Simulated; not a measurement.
With plane-wave PAW PBE, ZrSi2 in the orthorhombic phase (Cmcm; Si on 4c, Si on 4c, Zr on 4c) relaxes to a = 3.706 Å, b = 14.799 Å, c = 3.677 Å. Against the elements it lies at -0.67 eV/atom, with no fitted shifts.

Electronic character: metallic (no gap).

The bulk modulus is 124 GPa.

Measured, for comparison: ΔH_f (eV/atom) -0.62 [room temperature; 298 K; as given in Amanda Wang, Ryan Kingsbury, Matthew McDermott et al., Scientific Reports (2021), doi:10.1038/s41598-021-94550-5] against -0.67. The calculation is for a static lattice.

The cell was relaxed with PBE under the symmetry of its start. The run is not spin-polarised. The references are the lowest solids computed at this level, not always the standard phases. Spin–orbit coupling is left out wherever it is not named.

Potentials: the later of the program's two PAW sets.
